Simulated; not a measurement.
# SiNH₅ (singlet): wB97M-V, B2PLYP, RKS PBE0 over a scan of the distance N1–H4 along a hydrogen transfer, cc-pVDZ, part 2 of 3

Gaussian basis; cc-pVDZ, all electrons in the functionals, frozen cores in the correlation of double hybrids and RPA. The steps go on from the part before.

## 10. wB97M-V, 1.734 Å

File in.yaml:

```yaml
crystal:
  periodic: [false, false, false]
  atoms:
    - {symbol: N, position_ang: [-2.077666, 0.025300, -0.018825]}
    - {symbol: H, position_ang: [-2.374946, 0.993134, -0.018825]}
    - {symbol: H, position_ang: [-2.374945, -0.376999, 0.861435]}
    - {symbol: H, position_ang: [-0.343666, 0.025300, -0.018825]}
    - {symbol: Si, position_ang: [1.096334, 0.025300, -0.018825]}
    - {symbol: H, position_ang: [1.708514, -0.848984, 1.071187]}
    - {symbol: H, position_ang: [1.708514, -0.848984, -1.108837]}
basis:
  gaussian: {orbitals: cc-pVDZ}
magnetization: {spin_polarized: true, initial_magnetization: 0}
hamiltonian: {xc: {name: wB97M-V}}
output: {orbitals: {seedname: orbitals}}
```

The run is started by

```console
$ dft run in.yaml --threads 1 --pin off --events-out ev --progress --plain --max-ram 2393MiB
```

What it wrote (excerpt; [...] marks lines left out):

```text
Functional definition: wB97M-V
  name "wB97M-V"
  cite "Mardirossian & Head-Gordon, J. Chem. Phys. 144, 214110 (2016) doi:10.1063/1.4952647"
  cite "Becke, J. Chem. Phys. 107, 8554 (1997) doi:10.1063/1.475007"
  cite "Vydrov & Van Voorhis, J. Chem. Phys. 133, 244103 (2010) doi:10.1063/1.3521275"
  # Of w^i u^j: cxij and so on, Table III.
[...]
  gx(w, u) = 1 - cx + cx01*u + cx10*w
[...]
534 factors; integrals over basis functions are off by at most 1.5e-3 eV
193 factors; integrals over basis functions are off by at most 1.1e-5 eV
[...]
mean field -9442.78596507 eV, -347.0159836660 hartree, gradient 3.2e-5 eV, S^2 0.925982; 3 other end points of the search recorded, 0 dependent functions left out
reference -9442.78600277 eV, -347.0159850515 hartree; 13, 13 occupied and 44, 44 virtual orbitals, 534 factors
Total energy: -9442.78600277 eV, -347.0159850515 hartree
```

Wall time 9 s (1 thread of Intel Xeon 6975P-C, shared host).

From the report: ⟨S²⟩ of the determinant 0.926 (pure singlet: 0.00). The determinant is far from a pure spin state, so its energy mixes those of several spin states (harmless only where they are near-degenerate, as at dissociation).

From 1.012 Å: +2.047 eV.

## 11. B2PLYP, 0.942 Å

File in.yaml:

```yaml
crystal:
  periodic: [false, false, false]
  atoms:
    - {symbol: N, position_ang: [-2.060729, 0.025300, -0.018825]}
    - {symbol: H, position_ang: [-2.358008, 0.993134, -0.018825]}
    - {symbol: H, position_ang: [-2.358008, -0.376999, 0.861435]}
    - {symbol: H, position_ang: [-1.118729, 0.025300, -0.018825]}
    - {symbol: Si, position_ang: [1.113271, 0.025300, -0.018825]}
    - {symbol: H, position_ang: [1.725452, -0.848984, 1.071187]}
    - {symbol: H, position_ang: [1.725452, -0.848984, -1.108837]}
basis:
  gaussian: {orbitals: cc-pVDZ}
magnetization: {spin_polarized: true, initial_magnetization: 0}
hamiltonian: {xc: {name: B2PLYP}}
correlation: {electrons: outside_noble_gas}
```

Launched as before.

What it wrote (excerpt; [...] marks lines left out):

```text
Functional definition: B2PLYP
  name "B2PLYP"
  cite "Grimme, J. Chem. Phys. 124, 034108 (2006) doi:10.1063/1.2148954"
  cite "Becke, Phys. Rev. A 38, 3098 (1988) doi:10.1103/PhysRevA.38.3098"
  cite "Lee, Yang & Parr, Phys. Rev. B 37, 785 (1988) doi:10.1103/PhysRevB.37.785"
[...]
534 factors; integrals over basis functions are off by at most 1.3e-3 eV
[...]
mean field -9438.62108274 eV, -346.8629270634 hartree, gradient 3.9e-6 eV, S^2 0.000000; 2 other end points of the search recorded, 0 dependent functions left out
6 core orbitals not correlated: weight in the atoms' cores, before any rotation towards them, 1.000 or more for the frozen orbitals, at most 0.000 for the correlated occupied ones
reference -9438.62123724 eV, -346.8629327412 hartree; 7, 7 occupied and 44, 44 virtual orbitals, 534 factors
second order -9.26156165 eV of doubles, -0.00000000 eV of singles
Total energy: -9441.12185888 eV, -346.9548288916 hartree
```

Run time: 2.6 s. Hardware: 1 thread of Intel Xeon 6975P-C, shared host.

From the report: ⟨S²⟩ of the determinant 0.000 (pure singlet: 0.00).

## 12. B2PLYP, 1.012 Å

File in.yaml:

```yaml
crystal:
  periodic: [false, false, false]
  atoms:
    - {symbol: N, position_ang: [-2.062236, 0.025300, -0.018825]}
    - {symbol: H, position_ang: [-2.359515, 0.993134, -0.018825]}
    - {symbol: H, position_ang: [-2.359515, -0.376999, 0.861435]}
    - {symbol: H, position_ang: [-1.049775, 0.025300, -0.018825]}
    - {symbol: Si, position_ang: [1.111764, 0.025300, -0.018825]}
    - {symbol: H, position_ang: [1.723945, -0.848984, 1.071187]}
    - {symbol: H, position_ang: [1.723945, -0.848984, -1.108837]}
basis:
  gaussian: {orbitals: cc-pVDZ}
magnetization: {spin_polarized: true, initial_magnetization: 0}
hamiltonian: {xc: {name: B2PLYP}}
correlation: {electrons: outside_noble_gas}
```

Same command.

What it wrote (excerpt; [...] marks lines left out):

```text
Functional definition: B2PLYP
  name "B2PLYP"
  cite "Grimme, J. Chem. Phys. 124, 034108 (2006) doi:10.1063/1.2148954"
  cite "Becke, Phys. Rev. A 38, 3098 (1988) doi:10.1103/PhysRevA.38.3098"
  cite "Lee, Yang & Parr, Phys. Rev. B 37, 785 (1988) doi:10.1103/PhysRevB.37.785"
[...]
535 factors; integrals over basis functions are off by at most 1.3e-3 eV
[...]
mean field -9438.73455686 eV, -346.8670971604 hartree, gradient 4.9e-6 eV, S^2 0.000000; 2 other end points of the search recorded, 0 dependent functions left out
6 core orbitals not correlated: weight in the atoms' cores, before any rotation towards them, 1.000 or more for the frozen orbitals, at most 0.000 for the correlated occupied ones
reference -9438.73471140 eV, -346.8671028397 hartree; 7, 7 occupied and 44, 44 virtual orbitals, 535 factors
second order -9.36892113 eV of doubles, -0.00000000 eV of singles
Total energy: -9441.26432010 eV, -346.9600642449 hartree
```

Run time: 2.7 s. Hardware: 1 thread of Intel Xeon 6975P-C, shared host.

From the report: ⟨S²⟩ of the determinant 0.000 (pure singlet: 0.00).

## 13. B2PLYP, 1.116 Å

File in.yaml:

```yaml
crystal:
  periodic: [false, false, false]
  atoms:
    - {symbol: N, position_ang: [-2.064450, 0.025300, -0.018825]}
    - {symbol: H, position_ang: [-2.361730, 0.993134, -0.018825]}
    - {symbol: H, position_ang: [-2.361729, -0.376999, 0.861435]}
    - {symbol: H, position_ang: [-0.948450, 0.025300, -0.018825]}
    - {symbol: Si, position_ang: [1.109550, 0.025300, -0.018825]}
    - {symbol: H, position_ang: [1.721730, -0.848984, 1.071187]}
    - {symbol: H, position_ang: [1.721730, -0.848984, -1.108837]}
basis:
  gaussian: {orbitals: cc-pVDZ}
magnetization: {spin_polarized: true, initial_magnetization: 0}
hamiltonian: {xc: {name: B2PLYP}}
correlation: {electrons: outside_noble_gas}
```

Launched as before.

What it wrote (excerpt; [...] marks lines left out):

```text
Functional definition: B2PLYP
  name "B2PLYP"
  cite "Grimme, J. Chem. Phys. 124, 034108 (2006) doi:10.1063/1.2148954"
  cite "Becke, Phys. Rev. A 38, 3098 (1988) doi:10.1103/PhysRevA.38.3098"
  cite "Lee, Yang & Parr, Phys. Rev. B 37, 785 (1988) doi:10.1103/PhysRevB.37.785"
[...]
536 factors; integrals over basis functions are off by at most 1.3e-3 eV
[...]
mean field -9438.51663025 eV, -346.8590885054 hartree, gradient 1.6e-6 eV, S^2 0.033183; 3 other end points of the search recorded, 0 dependent functions left out
6 core orbitals not correlated: weight in the atoms' cores, before any rotation towards them, 1.000 or more for the frozen orbitals, at most 0.000 for the correlated occupied ones
reference -9438.51678484 eV, -346.8590941863 hartree; 7, 7 occupied and 44, 44 virtual orbitals, 536 factors
second order -9.51806286 eV of doubles, -0.00000000 eV of singles
Total energy: -9441.08666181 eV, -346.9535354231 hartree
```

Wall time 3.8 s (1 thread of Intel Xeon 6975P-C, shared host).

From the report: ⟨S²⟩ of the determinant 0.033 (pure singlet: 0.00).

From 1.012 Å: +0.178 eV.

## 14. B2PLYP, 1.219 Å

File in.yaml:

```yaml
crystal:
  periodic: [false, false, false]
  atoms:
    - {symbol: N, position_ang: [-2.066653, 0.025300, -0.018825]}
    - {symbol: H, position_ang: [-2.363932, 0.993134, -0.018825]}
    - {symbol: H, position_ang: [-2.363932, -0.376999, 0.861435]}
    - {symbol: H, position_ang: [-0.847653, 0.025300, -0.018825]}
    - {symbol: Si, position_ang: [1.107347, 0.025300, -0.018825]}
    - {symbol: H, position_ang: [1.719528, -0.848984, 1.071187]}
    - {symbol: H, position_ang: [1.719528, -0.848984, -1.108837]}
basis:
  gaussian: {orbitals: cc-pVDZ}
magnetization: {spin_polarized: true, initial_magnetization: 0}
hamiltonian: {xc: {name: B2PLYP}}
correlation: {electrons: outside_noble_gas}
```

Launched as before.

What it wrote (excerpt; [...] marks lines left out):

```text
Functional definition: B2PLYP
  name "B2PLYP"
  cite "Grimme, J. Chem. Phys. 124, 034108 (2006) doi:10.1063/1.2148954"
  cite "Becke, Phys. Rev. A 38, 3098 (1988) doi:10.1103/PhysRevA.38.3098"
  cite "Lee, Yang & Parr, Phys. Rev. B 37, 785 (1988) doi:10.1103/PhysRevB.37.785"
[...]
537 factors; integrals over basis functions are off by at most 1.3e-3 eV
[...]
mean field -9438.07859122 eV, -346.8429908678 hartree, gradient 2.8e-6 eV, S^2 0.149411; 4 other end points of the search recorded, 0 dependent functions left out
6 core orbitals not correlated: weight in the atoms' cores, before any rotation towards them, 1.000 or more for the frozen orbitals, at most 0.000 for the correlated occupied ones
reference -9438.07874588 eV, -346.8429965515 hartree; 7, 7 occupied and 44, 44 virtual orbitals, 537 factors
second order -9.61291565 eV of doubles, -0.00000000 eV of singles
Total energy: -9440.67423311 eV, -346.9383789478 hartree
```

Wall time 3 s (1 thread of Intel Xeon 6975P-C, shared host).

From the report: ⟨S²⟩ of the determinant 0.149 (pure singlet: 0.00).

From 1.012 Å: +0.590 eV.

## 15. B2PLYP, 1.322 Å

File in.yaml:

```yaml
crystal:
  periodic: [false, false, false]
  atoms:
    - {symbol: N, position_ang: [-2.068855, 0.025300, -0.018825]}
    - {symbol: H, position_ang: [-2.366135, 0.993134, -0.018825]}
    - {symbol: H, position_ang: [-2.366134, -0.376999, 0.861435]}
    - {symbol: H, position_ang: [-0.746855, 0.025300, -0.018825]}
    - {symbol: Si, position_ang: [1.105145, 0.025300, -0.018825]}
    - {symbol: H, position_ang: [1.717325, -0.848984, 1.071187]}
    - {symbol: H, position_ang: [1.717325, -0.848984, -1.108837]}
basis:
  gaussian: {orbitals: cc-pVDZ}
magnetization: {spin_polarized: true, initial_magnetization: 0}
hamiltonian: {xc: {name: B2PLYP}}
correlation: {electrons: outside_noble_gas}
```

The command is unchanged.

What it wrote (excerpt; [...] marks lines left out):

```text
Functional definition: B2PLYP
  name "B2PLYP"
  cite "Grimme, J. Chem. Phys. 124, 034108 (2006) doi:10.1063/1.2148954"
  cite "Becke, Phys. Rev. A 38, 3098 (1988) doi:10.1103/PhysRevA.38.3098"
  cite "Lee, Yang & Parr, Phys. Rev. B 37, 785 (1988) doi:10.1103/PhysRevB.37.785"
[...]
537 factors; integrals over basis functions are off by at most 1.4e-3 eV
[...]
mean field -9437.61797406 eV, -346.8260634995 hartree, gradient 2.0e-6 eV, S^2 0.397977; 5 other end points of the search recorded, 0 dependent functions left out
6 core orbitals not correlated: weight in the atoms' cores, before any rotation towards them, 1.000 or more for the frozen orbitals, at most 0.000 for the correlated occupied ones
reference -9437.61812852 eV, -346.8260691758 hartree; 7, 7 occupied and 44, 44 virtual orbitals, 537 factors
second order -9.53010924 eV of doubles, -0.00000000 eV of singles
Total energy: -9440.19125802 eV, -346.9206299406 hartree
```

Wall time 2.6 s (1 thread of Intel Xeon 6975P-C, shared host).

From the report: ⟨S²⟩ of the determinant 0.398 (pure singlet: 0.00).

From 1.012 Å: +1.073 eV.

## 16. B2PLYP, 1.425 Å

File in.yaml:

```yaml
crystal:
  periodic: [false, false, false]
  atoms:
    - {symbol: N, position_ang: [-2.071058, 0.025300, -0.018825]}
    - {symbol: H, position_ang: [-2.368338, 0.993134, -0.018825]}
    - {symbol: H, position_ang: [-2.368337, -0.376999, 0.861435]}
    - {symbol: H, position_ang: [-0.646058, 0.025300, -0.018825]}
    - {symbol: Si, position_ang: [1.102942, 0.025300, -0.018825]}
    - {symbol: H, position_ang: [1.715122, -0.848984, 1.071187]}
    - {symbol: H, position_ang: [1.715122, -0.848984, -1.108837]}
basis:
  gaussian: {orbitals: cc-pVDZ}
magnetization: {spin_polarized: true, initial_magnetization: 0}
hamiltonian: {xc: {name: B2PLYP}}
correlation: {electrons: outside_noble_gas}
```

Same command.

What it wrote (excerpt; [...] marks lines left out):

```text
Functional definition: B2PLYP
  name "B2PLYP"
  cite "Grimme, J. Chem. Phys. 124, 034108 (2006) doi:10.1063/1.2148954"
  cite "Becke, Phys. Rev. A 38, 3098 (1988) doi:10.1103/PhysRevA.38.3098"
  cite "Lee, Yang & Parr, Phys. Rev. B 37, 785 (1988) doi:10.1103/PhysRevB.37.785"
[...]
536 factors; integrals over basis functions are off by at most 1.4e-3 eV
[...]
mean field -9437.31834136 eV, -346.8150522008 hartree, gradient 1.8e-6 eV, S^2 0.677059; 5 other end points of the search recorded, 0 dependent functions left out
6 core orbitals not correlated: weight in the atoms' cores, before any rotation towards them, 1.000 or more for the frozen orbitals, at most 0.000 for the correlated occupied ones
reference -9437.31849586 eV, -346.8150578788 hartree; 7, 7 occupied and 44, 44 virtual orbitals, 536 factors
second order -9.20270023 eV of doubles, -0.00000000 eV of singles
Total energy: -9439.80322493 eV, -346.9063699876 hartree
```

Run time: 3 s. Hardware: 1 thread of Intel Xeon 6975P-C, shared host.

From the report: ⟨S²⟩ of the determinant 0.677 (pure singlet: 0.00). The determinant is far from a pure spin state, so its energy mixes those of several spin states (harmless only where they are near-degenerate, as at dissociation).

From 1.012 Å: +1.461 eV.

## 17. B2PLYP, 1.528 Å

File in.yaml:

```yaml
crystal:
  periodic: [false, false, false]
  atoms:
    - {symbol: N, position_ang: [-2.073261, 0.025300, -0.018825]}
    - {symbol: H, position_ang: [-2.370540, 0.993134, -0.018825]}
    - {symbol: H, position_ang: [-2.370540, -0.376999, 0.861435]}
    - {symbol: H, position_ang: [-0.545261, 0.025300, -0.018825]}
    - {symbol: Si, position_ang: [1.100739, 0.025300, -0.018825]}
    - {symbol: H, position_ang: [1.712920, -0.848984, 1.071187]}
    - {symbol: H, position_ang: [1.712920, -0.848984, -1.108837]}
basis:
  gaussian: {orbitals: cc-pVDZ}
magnetization: {spin_polarized: true, initial_magnetization: 0}
hamiltonian: {xc: {name: B2PLYP}}
correlation: {electrons: outside_noble_gas}
```

Launched as before.

What it wrote (excerpt; [...] marks lines left out):

```text
Functional definition: B2PLYP
  name "B2PLYP"
  cite "Grimme, J. Chem. Phys. 124, 034108 (2006) doi:10.1063/1.2148954"
  cite "Becke, Phys. Rev. A 38, 3098 (1988) doi:10.1103/PhysRevA.38.3098"
  cite "Lee, Yang & Parr, Phys. Rev. B 37, 785 (1988) doi:10.1103/PhysRevB.37.785"
[...]
538 factors; integrals over basis functions are off by at most 1.4e-3 eV
[...]
mean field -9437.22691908 eV, -346.8116924940 hartree, gradient 2.1e-6 eV, S^2 0.844762; 5 other end points of the search recorded, 0 dependent functions left out
6 core orbitals not correlated: weight in the atoms' cores, before any rotation towards them, 1.000 or more for the frozen orbitals, at most 0.000 for the correlated occupied ones
reference -9437.22707325 eV, -346.8116981596 hartree; 7, 7 occupied and 44, 44 virtual orbitals, 538 factors
second order -8.83139281 eV of doubles, -0.00000000 eV of singles
Total energy: -9439.61154931 eV, -346.8993260385 hartree
```

Run time: 2.8 s. Hardware: 1 thread of Intel Xeon 6975P-C, shared host.

From the report: ⟨S²⟩ of the determinant 0.845 (pure singlet: 0.00). The determinant is far from a pure spin state, so its energy mixes those of several spin states (harmless only where they are near-degenerate, as at dissociation).

From 1.012 Å: +1.653 eV.

## 18. B2PLYP, 1.631 Å

File in.yaml:

```yaml
crystal:
  periodic: [false, false, false]
  atoms:
    - {symbol: N, position_ang: [-2.075463, 0.025300, -0.018825]}
    - {symbol: H, position_ang: [-2.372743, 0.993134, -0.018825]}
    - {symbol: H, position_ang: [-2.372742, -0.376999, 0.861435]}
    - {symbol: H, position_ang: [-0.444463, 0.025300, -0.018825]}
    - {symbol: Si, position_ang: [1.098537, 0.025300, -0.018825]}
    - {symbol: H, position_ang: [1.710717, -0.848984, 1.071187]}
    - {symbol: H, position_ang: [1.710717, -0.848984, -1.108837]}
basis:
  gaussian: {orbitals: cc-pVDZ}
magnetization: {spin_polarized: true, initial_magnetization: 0}
hamiltonian: {xc: {name: B2PLYP}}
correlation: {electrons: outside_noble_gas}
```

Launched as before.

What it wrote (excerpt; [...] marks lines left out):

```text
Functional definition: B2PLYP
  name "B2PLYP"
  cite "Grimme, J. Chem. Phys. 124, 034108 (2006) doi:10.1063/1.2148954"
  cite "Becke, Phys. Rev. A 38, 3098 (1988) doi:10.1103/PhysRevA.38.3098"
  cite "Lee, Yang & Parr, Phys. Rev. B 37, 785 (1988) doi:10.1103/PhysRevB.37.785"
[...]
537 factors; integrals over basis functions are off by at most 1.3e-3 eV
[...]
mean field -9437.23365409 eV, -346.8119400011 hartree, gradient 2.6e-6 eV, S^2 0.923251; 5 other end points of the search recorded, 0 dependent functions left out
6 core orbitals not correlated: weight in the atoms' cores, before any rotation towards them, 1.000 or more for the frozen orbitals, at most 0.000 for the correlated occupied ones
reference -9437.23380798 eV, -346.8119456566 hartree; 7, 7 occupied and 44, 44 virtual orbitals, 537 factors
second order -8.54372648 eV of doubles, -0.00000000 eV of singles
Total energy: -9439.54061413 eV, -346.8967192189 hartree
```

It took 3 s on 1 thread of Intel Xeon 6975P-C, shared host.

From the report: ⟨S²⟩ of the determinant 0.923 (pure singlet: 0.00). The determinant is far from a pure spin state, so its energy mixes those of several spin states (harmless only where they are near-degenerate, as at dissociation).

From 1.012 Å: +1.724 eV.

## 19. B2PLYP, 1.734 Å

File in.yaml:

```yaml
crystal:
  periodic: [false, false, false]
  atoms:
    - {symbol: N, position_ang: [-2.077666, 0.025300, -0.018825]}
    - {symbol: H, position_ang: [-2.374946, 0.993134, -0.018825]}
    - {symbol: H, position_ang: [-2.374945, -0.376999, 0.861435]}
    - {symbol: H, position_ang: [-0.343666, 0.025300, -0.018825]}
    - {symbol: Si, position_ang: [1.096334, 0.025300, -0.018825]}
    - {symbol: H, position_ang: [1.708514, -0.848984, 1.071187]}
    - {symbol: H, position_ang: [1.708514, -0.848984, -1.108837]}
basis:
  gaussian: {orbitals: cc-pVDZ}
magnetization: {spin_polarized: true, initial_magnetization: 0}
hamiltonian: {xc: {name: B2PLYP}}
correlation: {electrons: outside_noble_gas}
```

Launched as before.

What it wrote (excerpt; [...] marks lines left out):

```text
Functional definition: B2PLYP
  name "B2PLYP"
  cite "Grimme, J. Chem. Phys. 124, 034108 (2006) doi:10.1063/1.2148954"
  cite "Becke, Phys. Rev. A 38, 3098 (1988) doi:10.1103/PhysRevA.38.3098"
  cite "Lee, Yang & Parr, Phys. Rev. B 37, 785 (1988) doi:10.1103/PhysRevB.37.785"
[...]
534 factors; integrals over basis functions are off by at most 1.5e-3 eV
[...]
mean field -9437.19384293 eV, -346.8104769680 hartree, gradient 8.7e-7 eV, S^2 0.960496; 3 other end points of the search recorded, 0 dependent functions left out
6 core orbitals not correlated: weight in the atoms' cores, before any rotation towards them, 1.000 or more for the frozen orbitals, at most 0.000 for the correlated occupied ones
reference -9437.19399671 eV, -346.8104826192 hartree; 7, 7 occupied and 44, 44 virtual orbitals, 534 factors
second order -8.34406112 eV of doubles, -0.00000000 eV of singles
Total energy: -9439.44689321 eV, -346.8932750386 hartree
```

It took 3.1 s on 1 thread of Intel Xeon 6975P-C, shared host.

From the report: ⟨S²⟩ of the determinant 0.960 (pure singlet: 0.00). The determinant is far from a pure spin state, so its energy mixes those of several spin states (harmless only where they are near-degenerate, as at dissociation).

From 1.012 Å: +1.817 eV.

## 20. RKS PBE0, 0.942 Å

File in.yaml:

```yaml
crystal:
  periodic: [false, false, false]
  atoms:
    - {symbol: N, position_ang: [-2.060729, 0.025300, -0.018825]}
    - {symbol: H, position_ang: [-2.358008, 0.993134, -0.018825]}
    - {symbol: H, position_ang: [-2.358008, -0.376999, 0.861435]}
    - {symbol: H, position_ang: [-1.118729, 0.025300, -0.018825]}
    - {symbol: Si, position_ang: [1.113271, 0.025300, -0.018825]}
    - {symbol: H, position_ang: [1.725452, -0.848984, 1.071187]}
    - {symbol: H, position_ang: [1.725452, -0.848984, -1.108837]}
basis:
  gaussian: {orbitals: cc-pVDZ}
hamiltonian: {xc: {name: PBE0}}
```

The command is unchanged.

What it wrote (excerpt; [...] marks lines left out):

```text
Functional definition: PBE0
  name "PBE0"
  cite "Adamo & Barone, J. Chem. Phys. 110, 6158 (1999) doi:10.1063/1.478522"
  cite "Perdew, Burke & Ernzerhof, Phys. Rev. Lett. 77, 3865 (1996) doi:10.1103/PhysRevLett.77.3865"
  parent pbe
[...]
534 factors; integrals over basis functions are off by at most 1.3e-3 eV
[...]
mean field -9441.08396395 eV, -346.9534362786 hartree, gradient 4.2e-5 eV, S^2 0.000000; 0 other end points of the search recorded, 0 dependent functions left out
reference -9441.08399027 eV, -346.9534372459 hartree; 13, 13 occupied and 44, 44 virtual orbitals, 534 factors
Total energy: -9441.08399027 eV, -346.9534372459 hartree
```

Run time: 0.57 s. Hardware: 1 thread of Intel Xeon 6975P-C, shared host.

## 21. RKS PBE0, 1.012 Å

File in.yaml:

```yaml
crystal:
  periodic: [false, false, false]
  atoms:
    - {symbol: N, position_ang: [-2.062236, 0.025300, -0.018825]}
    - {symbol: H, position_ang: [-2.359515, 0.993134, -0.018825]}
    - {symbol: H, position_ang: [-2.359515, -0.376999, 0.861435]}
    - {symbol: H, position_ang: [-1.049775, 0.025300, -0.018825]}
    - {symbol: Si, position_ang: [1.111764, 0.025300, -0.018825]}
    - {symbol: H, position_ang: [1.723945, -0.848984, 1.071187]}
    - {symbol: H, position_ang: [1.723945, -0.848984, -1.108837]}
basis:
  gaussian: {orbitals: cc-pVDZ}
hamiltonian: {xc: {name: PBE0}}
```

The command is unchanged.

What it wrote (excerpt; [...] marks lines left out):

```text
Functional definition: PBE0
  name "PBE0"
  cite "Adamo & Barone, J. Chem. Phys. 110, 6158 (1999) doi:10.1063/1.478522"
  cite "Perdew, Burke & Ernzerhof, Phys. Rev. Lett. 77, 3865 (1996) doi:10.1103/PhysRevLett.77.3865"
  parent pbe
[...]
535 factors; integrals over basis functions are off by at most 1.3e-3 eV
[...]
mean field -9441.23879428 eV, -346.9591261883 hartree, gradient 4.4e-5 eV, S^2 0.000000; 0 other end points of the search recorded, 0 dependent functions left out
reference -9441.23882060 eV, -346.9591271557 hartree; 13, 13 occupied and 44, 44 virtual orbitals, 535 factors
Total energy: -9441.23882060 eV, -346.9591271557 hartree
```

It took 0.54 s on 1 thread of Intel Xeon 6975P-C, shared host.

[end of part 2 of 3]
